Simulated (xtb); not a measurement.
xtb input (GFN2-xTB):

```bash
xtb mol.xyz --gfn 2 --ohess tight --chrg 1 --uhf 2
```
mol.xyz:
```
2

Cl    -0.03258097     0.00100257     0.82878781
O      0.00599170     0.00722911    -0.80049290
```

Output:

```
-----------------------------------------------------------
     |                   =====================                   |
     |                           x T B                           |
     |                   =====================                   |
     |                         S. Grimme                         |
     |          Mulliken Center for Theoretical Chemistry        |
     |                    University of Bonn                     |
      -----------------------------------------------------------

   xtb is free software: you can redistribute it and/or modify it under
   the terms of the GNU Lesser General Public License as published by
   the Free Software Foundation, either version 3 of the License, or
   (at your option) any later version.

   xtb is distributed in the hope that it will be useful,
   but WITHOUT ANY WARRANTY; without even the implied warranty of
   MERCHANTABILITY or FITNESS FOR A PARTICULAR PURPOSE.  See the
   GNU Lesser General Public License for more details.

   Cite this work as:
   * C. Bannwarth, E. Caldeweyher, S. Ehlert, A. Hansen, P. Pracht,
     J. Seibert, S. Spicher, S. Grimme, WIREs Comput. Mol. Sci., 2020, 11,
     e01493. DOI: 10.1002/wcms.1493

   for GFN2-xTB:
   * C. Bannwarth, S. Ehlert and S. Grimme., J. Chem. Theory Comput., 2019,
     15, 1652-1671. DOI: 10.1021/acs.jctc.8b01176
   for GFN1-xTB:
   * S. Grimme, C. Bannwarth, P. Shushkov, J. Chem. Theory Comput., 2017,
     13, 1989-2009. DOI: 10.1021/acs.jctc.7b00118
   for GFN0-xTB:
   * P. Pracht, E. Caldeweyher, S. Ehlert, S. Grimme, ChemRxiv, 2019, preprint.
     DOI: 10.26434/chemrxiv.8326202.v1
   for GFN-FF:
   * S. Spicher and S. Grimme, Angew. Chem. Int. Ed., 2020, 59, 15665-15673.
     DOI: 10.1002/anie.202004239

   for ALPB and GBSA implicit solvation:
   * S. Ehlert, M. Stahn, S. Spicher, S. Grimme, J. Chem. Theory Comput.,
     2021, 17, 4250-4261. DOI: 10.1021/acs.jctc.1c00471

   for ddCOSMO and CPCM-X implicit solvation:
   * M. Stahn, S. Ehlert, S. Grimme, J. Phys. Chem. A,
     2023, XX, XXXX-XXXX. DOI: 10.1021/acs.jpca.3c04382

   for DFT-D4:
   * E. Caldeweyher, C. Bannwarth and S. Grimme, J. Chem. Phys., 2017,
     147, 034112. DOI: 10.1063/1.4993215
   * E. Caldeweyher, S. Ehlert, A. Hansen, H. Neugebauer, S. Spicher,
     C. Bannwarth and S. Grimme, J. Chem. Phys., 2019, 150, 154122.
     DOI: 10.1063/1.5090222
   * E. Caldeweyher, J.-M. Mewes, S. Ehlert and S. Grimme, Phys. Chem. Chem. Phys.
     2020, 22, 8499-8512. DOI: 10.1039/D0CP00502A

   for sTDA-xTB:
   * S. Grimme and C. Bannwarth, J. Chem. Phys., 2016, 145, 054103.
     DOI: 10.1063/1.4959605

   in the mass-spec context:
   * V. Asgeirsson, C. Bauer and S. Grimme, Chem. Sci., 2017, 8, 4879.
[...]
Topologies differ in total number of bonds
Writing topology from bond orders to xtbtopo.mol

molecular dipole:
                 x           y           z       tot (Debye)
 q only:       -0.047       0.004       0.930
   full:       -0.055       0.003       1.286       3.271
molecular quadrupole (traceless):
Molecule has the following symmetry elements: (Cinf) (sigma)
It seems to be the Cinfv point group
                xx          xy          yy          xz          yz          zz
 q only:       -0.956      -0.000      -0.960      -0.102       0.000       1.917
  q+dip:       -0.713      -0.000      -0.717      -0.098       0.007       1.430
   full:       -0.646      -0.000      -0.650      -0.093       0.008       1.296

           -------------------------------------------------
          |                Geometry Summary                 |
           -------------------------------------------------

      molecular mass/u    :       51.4523425
   center of mass at/Å    :       -0.0197692       0.0030711       0.2876702
  moments of inertia/u·Å² :        0.0000000E+00   0.2309194E+02   0.2309194E+02
rotational constants/cm⁻¹ :             Infinity   0.7300223E+00   0.7300223E+00

 * 1 selected distances

     #   Z          #   Z                                           value/Å
     0   0          0   0                                         0.0000000 (max)

 * 0 distinct bonds (by element types)

   Z      Z             #   av. dist./Å        max./Å        min./Å

           -------------------------------------------------
          |               Frequency Printout                |
           -------------------------------------------------
 vibrational frequencies (cm⁻¹)
eigval :        0.00     0.00     0.00     0.00     0.00  1014.03
 reduced masses (amu)
   1: 29.40   2: 29.40   3: 29.40   4: 22.05   5: 22.05   6: 22.05
 IR intensities (km·mol⁻¹)
   1: 18.95   2: 18.95   3: 18.95   4:  6.51   5:  6.59   6: 81.89
 Raman intensities (Ä⁴*amu⁻¹)
   1:  0.00   2:  0.00   3:  0.00   4:  0.00   5:  0.00   6:  0.00
 output can be read by thermo (or use thermo option).
 writing <g98.out> molden fake output.
 recommended (thermochemical) frequency scaling factor: 1.0
           -------------------------------------------------
          |             Thermodynamic Functions             |
           -------------------------------------------------

cin symmetry found (for desy threshold:  0.10E+00) used in thermo

          ...................................................
          :                      SETUP                      :
          :.................................................:
          :  # frequencies                           1      :
          :  # imaginary freq.                       0      :
          :  linear?                              true      :
          :  only rotor calc.                    false      :
          :  symmetry                              cin      :
          :  rotational number                       1      :
          :  scaling factor                  1.0000000      :
          :  rotor cutoff                   50.0000000 cm⁻¹ :
          :  imag. cutoff                  -20.0000000 cm⁻¹ :
          :.................................................:

    mode    ω/cm⁻¹     T·S(HO)/kcal·mol⁻¹    T·S(FR)/kcal·mol⁻¹   T·S(vib)
   ------------------------------------------------------------------------
   ------------------------------------------------------------------------

   temp. (K)  partition function   enthalpy   heat capacity  entropy
                                   cal/mol     cal/K/mol   cal/K/mol   J/K/mol
 298.15  VIB   1.01                   21.898      0.362      0.088
         ROT   284.                  592.502      1.987     13.212
         INT   286.                  614.399      2.349     13.301
         TR   0.357E+27             1481.254      4.968     37.720
         TOT                        2095.6533     7.3175    51.0208   213.4709

       T/K    H(0)-H(T)+PV         H(T)/Eh          T*S/Eh         G(T)/Eh
   ------------------------------------------------------------------------
    298.15    0.333964E-02    0.564976E-02    0.242416E-01   -0.185919E-01
   ------------------------------------------------------------------------

         :::::::::::::::::::::::::::::::::::::::::::::::::::::
         ::                  THERMODYNAMIC                  ::
         :::::::::::::::::::::::::::::::::::::::::::::::::::::
Note: The following floating-point exceptions are signalling: IEEE_DIVIDE_BY_ZERO IEEE_UNDERFLOW_FLAG IEEE_DENORMAL
normal termination of xtb
         :: total free energy          -7.882693688849 Eh   ::
         ::.................................................::
         :: total energy               -7.864101830627 Eh   ::
         :: zero point energy           0.002310121780 Eh   ::
         :: G(RRHO) w/o ZPVE           -0.020901980002 Eh   ::
         :: G(RRHO) contrib.           -0.018591858222 Eh   ::
         :::::::::::::::::::::::::::::::::::::::::::::::::::::

optimized geometry written to: xtbopt.xyz

           -------------------------------------------------
          | TOTAL ENERGY               -7.864101830627 Eh   |
          | TOTAL ENTHALPY             -7.858452072707 Eh   |
          | TOTAL FREE ENERGY          -7.882693688849 Eh   |
          | GRADIENT NORM               0.000097041535 Eh/α |
          | HOMO-LUMO GAP               6.735933303210 eV   |
           -------------------------------------------------

------------------------------------------------------------------------
------------------------------------------------------------------------
 total:
 SCF:
 ANC optimizer:
 analytical hessian:
```
